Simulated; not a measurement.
Bi$_{2}$Te$_{3}$ in space group R-3m (No. 166; Bi on 6c, Te on 3a, Te on 6c), r²SCAN+D4 in a plane-wave PAW code, all energies at zero smearing, with the estimated change up to a 700 eV cutoff added, with one set of potentials and settings (totals compare only within such a set). Cell of 5 atoms (2 Bi, 3 Te): -45808.714 eV.

```tsv
element	reference phase	E (eV/atom)
Bi	R-3m, 2 atoms in the cell	-12411.2119
Te	P3_121, 3 atoms in the cell	-6994.9777
```

Formation energy per atom, worked out: (-45808.714 − 2×(-12411.2119) − 3×(-6994.9777))/5 = -0.271 eV/atom (-26 kJ per mol of atoms), at 0 K, without zero-point energy or fitted corrections.

Measured, for comparison: ΔH_f (eV/atom) -0.16 [room temperature; 298 K; as given in Amanda Wang, Ryan Kingsbury, Matthew McDermott et al., Scientific Reports (2021), doi:10.1038/s41598-021-94550-5] against -0.27. The calculation is for a static lattice.

The cell was relaxed with r²SCAN+D4 under the symmetry of its start. The references are the lowest solids computed at this level, not always the standard phases. Scalar-relativistic: spin–orbit coupling is off unless named, which matters more the heavier the elements.

Potentials: the later of the program's two PAW sets.
